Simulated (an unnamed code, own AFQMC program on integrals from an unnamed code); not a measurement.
**CH₂ (singlet): quantum Monte Carlo beside coupled cluster at distance C1–H2 = 1.113 Å, cc-pVDZ**

Aim: compute CH₂ (singlet) with auxiliary-field quantum Monte Carlo on the same integrals as coupled cluster, and set the energies side by side.

Program: unnamed code, Gaussian basis, and an in-house AFQMC program on its integrals; all values are calculated. Level of theory: cc-pVDZ, frozen cores. These are calculated values, not measurements.

The runs, in order: Full CI; PBE (unrestricted); r2SCAN (unrestricted); CCSD(T) on RHF; PBE0 (unrestricted); B3LYP (unrestricted); wB97M-V (unrestricted); B2PLYP (unrestricted); Full CI; CCSDT(Q) on RHF; CCSDTQ on RHF; Phaseless AFQMC, CISD trial on RHF; Phaseless AFQMC, single-determinant trial on RHF; Free-projection AFQMC, CISD trial on RHF; UHF; CCSD(T) on UHF; Full CI; Full CI (triplet); CCSDT(Q) on UHF; CCSDTQ on UHF; Phaseless AFQMC, CISD trial on UHF; Phaseless AFQMC, single-determinant trial on UHF; Free-projection AFQMC, CISD trial on UHF.

6 further runs of the same task are left out: 6 that didn't finish.

### Step 1. The system

The geometry derives from a PBE0/def2-TZVP stationary point (not a proven minimum). One bond is set to the value named and the two fragments are kept rigid.

3 atoms, charge 0, spin multiplicity 1.

Atoms are counted from 1 here; the program's logs count them from 0.

Bond lengths: C1–H2 1.113 Å, C1–H3 1.113 Å. Angles: H2–C1–H3 101.6°.

### Step 2. Full CI

The input, in.yaml:

```yaml
crystal:
  periodic: [false, false, false]
  atoms:
    - {symbol: C, position_ang: [0.000000, -0.101062, 0.000000]}
    - {symbol: H, position_ang: [0.000000, 0.602132, -0.862093]}
    - {symbol: H, position_ang: [0.000000, 0.602132, 0.862093]}
basis:
  gaussian: {orbitals: cc-pVDZ}
correlation: {method: fci, electrons: outside_noble_gas}
```

Run with:

```console
> dft run in.yaml --threads 1 --pin off --events-out ev --progress --plain --max-ram 15360MiB --backend cuda --devices 0, --max-vram 18GiB
```

The program printed, cut to the lines that bear on the results:

```text
Functional definition: HF
  name "HF"
  cite "Fock, Z. Phys. 61, 126 (1930) doi:10.1007/BF01340294"
  parent pbe
[...]
421 factors; integrals over basis functions are off by at most 1.2e-7 eV
[...]
mean field -1058.00697526 eV, -38.8810391981 hartree, gradient 4.0e-6 eV, S^2 0.000000; 0 other end points of the search recorded, 0 dependent functions left out; unrestricted orbitals would lower it
1 core orbitals not correlated: weight in the atoms' cores, before any rotation towards them, 1.000 or more for the frozen orbitals, at most 0.000 for the correlated occupied ones
reference -1058.00697526 eV, -38.8810391981 hartree; 3, 3 occupied and 20, 20 virtual orbitals, 421 factors
state -1061.87498694 eV, -39.0231860053 hartree
Total energy: -1061.87498694 eV, -39.0231860053 hartree
```

Wall time 3.8 s (1 × NVIDIA H100 80GB HBM3 with 1 thread of AMD EPYC 7R13 (Zen 3), shared host); peak host memory 1.5 GiB.

From the report: 786,897 determinants, symmetry A1.

### Step 3. PBE (unrestricted)

Changes to in.yaml since step 2:

```diff
@@ -8,2 +8,4 @@
   gaussian: {orbitals: cc-pVDZ}
-correlation: {method: fci, electrons: outside_noble_gas}
+magnetization: {spin_polarized: true, initial_magnetization: 0}
+hamiltonian: {xc: {name: PBE}}
+output: {orbitals: {seedname: orbitals}}
```

Run with:

```console
> dft run in.yaml --threads 1 --pin off --events-out ev --progress --plain --max-ram 5120MiB --backend cpu
```

The program printed, cut to the lines that bear on the results:

```text
Functional definition: PBE
  name "PBE"
  cite "Perdew, Burke & Ernzerhof, Phys. Rev. Lett. 77, 3865 (1996) doi:10.1103/PhysRevLett.77.3865"
  parent pbe
[...]
296 factors; their error is unknown
[...]
mean field -1063.28279650 eV, -39.0749220524 hartree, gradient 8.1e-6 eV, S^2 0.653962; 4 other end points of the search recorded, 0 dependent functions left out
reference -1063.28281406 eV, -39.0749226978 hartree; 4, 4 occupied and 20, 20 virtual orbitals, 296 factors
Total energy: -1063.28281406 eV, -39.0749226978 hartree
```

Run time: 0.82 s. Hardware: 1 thread of AMD EPYC 7R13 (Zen 3), shared host; peak memory 1.5 GiB.

From the report: ⟨S²⟩ of the determinant 0.654 (pure singlet: 0.00). The determinant is far from a pure spin state, so its energy mixes those of several spin states (harmless only where they are near-degenerate, as at dissociation).

### Step 4. r2SCAN (unrestricted)

Changes to in.yaml since step 3:

```diff
@@ -9,3 +9,2 @@
 magnetization: {spin_polarized: true, initial_magnetization: 0}
-hamiltonian: {xc: {name: PBE}}
-output: {orbitals: {seedname: orbitals}}
+hamiltonian: {xc: {name: r2SCAN}}
```

Same command.

The program printed, cut to the lines that bear on the results:

```text
Functional definition: r2SCAN
  name "r2SCAN"
  cite "Furness, Kaplan, Ning, Perdew & Sun, J. Phys. Chem. Lett. 11, 8208 (2020) doi:10.1021/acs.jpclett.0c02405"
  cite "Furness, Kaplan, Ning, Perdew & Sun, J. Phys. Chem. Lett. 11, 9248 (2020) doi:10.1021/acs.jpclett.0c03077"
  parent r2scan
[...]
296 factors; their error is unknown
[...]
mean field -1064.35773168 eV, -39.1144251918 hartree, gradient 1.2e-5 eV, S^2 0.728792; 6 other end points of the search recorded, 0 dependent functions left out
reference -1064.35773739 eV, -39.1144254014 hartree; 4, 4 occupied and 20, 20 virtual orbitals, 296 factors
Total energy: -1064.35773739 eV, -39.1144254014 hartree
```

Run time: 1.3 s. Hardware: 1 thread of AMD EPYC 7R13 (Zen 3), shared host; peak memory 1.5 GiB.

From the report: ⟨S²⟩ of the determinant 0.729 (pure singlet: 0.00). The determinant is far from a pure spin state, so its energy mixes those of several spin states (harmless only where they are near-degenerate, as at dissociation).

### Step 5. CCSD(T) on RHF

Changes to in.yaml since step 4:

```diff
@@ -8,3 +8,3 @@
   gaussian: {orbitals: cc-pVDZ}
-magnetization: {spin_polarized: true, initial_magnetization: 0}
-hamiltonian: {xc: {name: r2SCAN}}
+magnetization: {spin_polarized: false}
+correlation: {method: ccsd_t, electrons: outside_noble_gas, hamiltonian_folder: ham}
```

Run with:

```console
> dft run in.yaml --threads 1 --pin off --events-out ev --progress --plain --max-ram 15360MiB --backend cuda --devices 0, --max-vram 18GiB
```

The program printed, cut to the lines that bear on the results:

```text
Functional definition: HF
  name "HF"
  cite "Fock, Z. Phys. 61, 126 (1930) doi:10.1007/BF01340294"
  parent pbe
[...]
221 factors; integrals over basis functions are off by at most 5.7e-4 eV
[...]
mean field -1058.00697330 eV, -38.8810391259 hartree, gradient 3.9e-6 eV, S^2 0.000000; 0 other end points of the search recorded, 0 dependent functions left out; unrestricted orbitals would lower it
[...]
reference -1058.00697330 eV, -38.8810391259 hartree; 3, 3 occupied and 20, 20 virtual orbitals, 221 factors
second order -3.00147611 eV of doubles, -0.00000000 eV of singles
cycle   1  -3.51570927 eV  change   -5.1e-1 eV  update   5.1e-2
[...]
cycle  10  -3.76436719 eV  change    3.7e-6 eV  update   2.8e-6
perturbative correction -0.07900791 eV, -0.0029034871 hartree
Total energy: -1061.85034840 eV, -39.0222805556 hartree
```

Run time: 2.2 s. Hardware: 1 × NVIDIA H100 80GB HBM3 with 1 thread of AMD EPYC 7R13 (Zen 3), shared host; peak host memory 1.5 GiB.

From the report: correlation -3.8434 eV; T1 0.009; largest double amplitude 0.14.

This run also writes the integrals to the folder ham.

### Step 6. PBE0 (unrestricted)

Changes to in.yaml since step 5:

```diff
@@ -8,3 +8,4 @@
   gaussian: {orbitals: cc-pVDZ}
-magnetization: {spin_polarized: false}
-correlation: {method: ccsd_t, electrons: outside_noble_gas, hamiltonian_folder: ham}
+magnetization: {spin_polarized: true, initial_magnetization: 0}
+hamiltonian: {xc: {name: PBE0}}
+output: {orbitals: {seedname: orbitals}}
```

Run with:

```console
> dft run in.yaml --threads 1 --pin off --events-out ev --progress --plain --max-ram 5120MiB --backend cpu
```

The program printed, cut to the lines that bear on the results:

```text
Functional definition: PBE0
  name "PBE0"
  cite "Adamo & Barone, J. Chem. Phys. 110, 6158 (1999) doi:10.1063/1.478522"
  cite "Perdew, Burke & Ernzerhof, Phys. Rev. Lett. 77, 3865 (1996) doi:10.1103/PhysRevLett.77.3865"
  parent pbe
[...]
221 factors; integrals over basis functions are off by at most 5.7e-4 eV
[...]
mean field -1063.58686499 eV, -39.0860963632 hartree, gradient 3.2e-5 eV, S^2 0.659125; 4 other end points of the search recorded, 0 dependent functions left out
reference -1063.58687851 eV, -39.0860968601 hartree; 4, 4 occupied and 20, 20 virtual orbitals, 221 factors
Total energy: -1063.58687851 eV, -39.0860968601 hartree
```

It took 0.52 s on 1 thread of AMD EPYC 7R13 (Zen 3), shared host; peak memory 1.5 GiB.

From the report: ⟨S²⟩ of the determinant 0.659 (pure singlet: 0.00). The determinant is far from a pure spin state, so its energy mixes those of several spin states (harmless only where they are near-degenerate, as at dissociation).

### Step 7. B3LYP (unrestricted)

Changes to in.yaml since step 6:

```diff
@@ -9,3 +9,2 @@
 magnetization: {spin_polarized: true, initial_magnetization: 0}
-hamiltonian: {xc: {name: PBE0}}
-output: {orbitals: {seedname: orbitals}}
+hamiltonian: {xc: {name: B3LYP}}
```

Same command.

The program printed, cut to the lines that bear on the results:

```text
Functional definition: B3LYP
  name "B3LYP"
  cite "Stephens, Devlin, Chabalowski & Frisch, J. Phys. Chem. 98, 11623 (1994) doi:10.1021/j100096a001"
  cite "Becke, Phys. Rev. A 38, 3098 (1988) doi:10.1103/PhysRevA.38.3098"
  cite "Lee, Yang & Parr, Phys. Rev. B 37, 785 (1988) doi:10.1103/PhysRevB.37.785"
  cite "Vosko, Wilk & Nusair, Can. J. Phys. 58, 1200 (1980) doi:10.1139/p80-159"
[...]
221 factors; integrals over basis functions are off by at most 5.7e-4 eV
[...]
mean field -1065.12012695 eV, -39.1424427012 hartree, gradient 1.1e-5 eV, S^2 0.591047; 3 other end points of the search recorded, 0 dependent functions left out
reference -1065.12025425 eV, -39.1424473791 hartree; 4, 4 occupied and 20, 20 virtual orbitals, 221 factors
Total energy: -1065.12025425 eV, -39.1424473791 hartree
```

It took 0.49 s on 1 thread of AMD EPYC 7R13 (Zen 3), shared host; peak memory 1.5 GiB.

From the report: ⟨S²⟩ of the determinant 0.591 (pure singlet: 0.00). The determinant is far from a pure spin state, so its energy mixes those of several spin states (harmless only where they are near-degenerate, as at dissociation).

### Step 8. wB97M-V (unrestricted)

Changes to in.yaml since step 7:

```diff
@@ -9,2 +9,3 @@
 magnetization: {spin_polarized: true, initial_magnetization: 0}
-hamiltonian: {xc: {name: B3LYP}}
+hamiltonian: {xc: {name: wB97M-V}}
+output: {orbitals: {seedname: orbitals}}
```

Same command.

The program printed, cut to the lines that bear on the results:

```text
Functional definition: wB97M-V
  name "wB97M-V"
  cite "Mardirossian & Head-Gordon, J. Chem. Phys. 144, 214110 (2016) doi:10.1063/1.4952647"
  cite "Becke, J. Chem. Phys. 107, 8554 (1997) doi:10.1063/1.475007"
  cite "Vydrov & Van Voorhis, J. Chem. Phys. 133, 244103 (2010) doi:10.1063/1.3521275"
  # Of w^i u^j: cxij and so on, Table III.
[...]
  gx(w, u) = 1 - cx + cx01*u + cx10*w
[...]
221 factors; integrals over basis functions are off by at most 5.7e-4 eV
79 factors; integrals over basis functions are off by at most 3.0e-6 eV
[...]
mean field -1064.17224615 eV, -39.1076087240 hartree, gradient 3.8e-5 eV, S^2 0.357247; 4 other end points of the search recorded, 0 dependent functions left out
reference -1064.17226785 eV, -39.1076095217 hartree; 4, 4 occupied and 20, 20 virtual orbitals, 221 factors
Total energy: -1064.17226785 eV, -39.1076095217 hartree
```

It took 1.4 s on 1 thread of AMD EPYC 7R13 (Zen 3), shared host; peak memory 1.5 GiB.

From the report: ⟨S²⟩ of the determinant 0.357 (pure singlet: 0.00).

### Step 9. B2PLYP (unrestricted)

Changes to in.yaml since step 8:

```diff
@@ -9,3 +9,3 @@
 magnetization: {spin_polarized: true, initial_magnetization: 0}
-hamiltonian: {xc: {name: wB97M-V}}
-output: {orbitals: {seedname: orbitals}}
+hamiltonian: {xc: {name: B2PLYP}}
+correlation: {electrons: outside_noble_gas}
```

Launched as before.

The program printed, cut to the lines that bear on the results:

```text
Functional definition: B2PLYP
  name "B2PLYP"
  cite "Grimme, J. Chem. Phys. 124, 034108 (2006) doi:10.1063/1.2148954"
  cite "Becke, Phys. Rev. A 38, 3098 (1988) doi:10.1103/PhysRevA.38.3098"
  cite "Lee, Yang & Parr, Phys. Rev. B 37, 785 (1988) doi:10.1103/PhysRevB.37.785"
[...]
221 factors; integrals over basis functions are off by at most 5.7e-4 eV
[...]
mean field -1062.83916558 eV, -39.0586189168 hartree, gradient 2.9e-6 eV, S^2 0.637404; 3 other end points of the search recorded, 0 dependent functions left out
1 core orbitals not correlated: weight in the atoms' cores, before any rotation towards them, 1.000 or more for the frozen orbitals, at most 0.000 for the correlated occupied ones
reference -1062.83924747 eV, -39.0586219263 hartree; 3, 3 occupied and 20, 20 virtual orbitals, 221 factors
second order -3.29958026 eV of doubles, -0.00000000 eV of singles
Total energy: -1063.73013414 eV, -39.0913614076 hartree
```

It took 0.51 s on 1 thread of AMD EPYC 7R13 (Zen 3), shared host; peak memory 1.5 GiB.

From the report: ⟨S²⟩ of the determinant 0.637 (pure singlet: 0.00). The determinant is far from a pure spin state, so its energy mixes those of several spin states (harmless only where they are near-degenerate, as at dissociation).

### Step 10. Full CI

The input, in.yaml:

```yaml
hamiltonian:
  integrals:
    folder: ../ham
correlation: {method: fci}
```

Run with:

```console
> dft run in.yaml --threads 1 --pin off --events-out ev --progress --plain --max-ram 15360MiB --backend cuda --devices 0, --max-vram 18GiB
```

The program printed:

```text
Functional definition: HF
  name "HF"
  cite "Fock, Z. Phys. 61, 126 (1930) doi:10.1007/BF01340294"
  parent pbe
  exchange = exact_x
  correlation = 0
reference -1058.00697330 eV, -38.8810391259 hartree; 3, 3 occupied and 20, 20 virtual orbitals, 221 factors
state -1061.87497863 eV, -39.0231856999 hartree
Total energy: -1061.87497863 eV, -39.0231856999 hartree
```

Wall time 4 s (1 × NVIDIA H100 80GB HBM3 with 1 thread of AMD EPYC 7R13 (Zen 3), shared host); peak host memory 1.5 GiB.

From the report: 786,897 determinants.

### Step 11. CCSDT(Q) on RHF

The input, in.yaml:

```yaml
crystal:
  periodic: [false, false, false]
  atoms:
    - {symbol: C, position_ang: [0.000000, -0.101062, 0.000000]}
    - {symbol: H, position_ang: [0.000000, 0.602132, -0.862093]}
    - {symbol: H, position_ang: [0.000000, 0.602132, 0.862093]}
basis:
  gaussian: {orbitals: cc-pVDZ}
magnetization: {spin_polarized: false}
correlation: {method: ccsdt_q, electrons: outside_noble_gas}
```

The command is unchanged.

The program printed, cut to the lines that bear on the results:

```text
Functional definition: HF
  name "HF"
  cite "Fock, Z. Phys. 61, 126 (1930) doi:10.1007/BF01340294"
  parent pbe
[...]
421 factors; integrals over basis functions are off by at most 1.2e-7 eV
[...]
mean field -1058.00697526 eV, -38.8810391981 hartree, gradient 4.0e-6 eV, S^2 0.000000; 0 other end points of the search recorded, 0 dependent functions left out; unrestricted orbitals would lower it
[...]
reference -1058.00697526 eV, -38.8810391981 hartree; 3, 3 occupied and 20, 20 virtual orbitals, 421 factors
second order -3.00150132 eV of doubles, -0.00000000 eV of singles
cycle   1  -3.51571911 eV  change   -5.1e-1 eV  update   5.4e-2
[...]
cycle  14  -3.86287848 eV  change   -7.8e-8 eV  update   2.0e-7
perturbative correction -0.00416931 eV, -0.0001532194 hartree
Total energy: -1061.87402306 eV, -39.0231505832 hartree
```

Wall time 2.8 s (1 × NVIDIA H100 80GB HBM3 with 1 thread of AMD EPYC 7R13 (Zen 3), shared host); peak host memory 1.5 GiB.

From the report: correlation -3.8670 eV; T1 0.009; largest double amplitude 0.17.

(Part 1 of 3 ends here.)
